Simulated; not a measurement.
Question: Pd (fcc (Cu type), Fm-3m) is relaxed with DFT-r²SCAN+D4 with PAW potentials. What lattice parameters of the conventional cell result?

Answer: a = 3.896 Å.

Measured, for comparison: a (Å) 3.876 [static lattice; 0 K; as given in Daniel Mejia-Rodriguez, S. B. Trickey, Physical review. B. (2018), arXiv:1807.09216] against 3.896. The calculation is for a static lattice.

The cell was relaxed with r²SCAN+D4 under the symmetry of its start. No spin polarisation was allowed. The pairwise dispersion correction was not fitted to metals.

Potentials: the later of the program's two PAW sets.
